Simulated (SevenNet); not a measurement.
# Rock-salt YN

Calculation: the machine-learned potential SevenNet-l3i5 (trained on PBE and PBE+U data).

Cell: relaxed at this level.

```yaml
lattice_constant_a: 4.921 Å
equilibrium_volume_per_atom: 14.90 Å³/atom
```

Measured, for comparison: lattice constant a 4.877 Å, equilibrium volume per atom 14.5 Å³/atom (temperature not stated, no zero-point or thermal correction; as tabulated in Soto et al. (2007), arXiv:cond-mat/0703568). Computed (rounded) less measured: lattice constant a +0.9 %, equilibrium volume per atom +2.8 %.

A machine-learned potential is trained on density-functional data: it inherits that level's misses and adds fitting errors of its own.
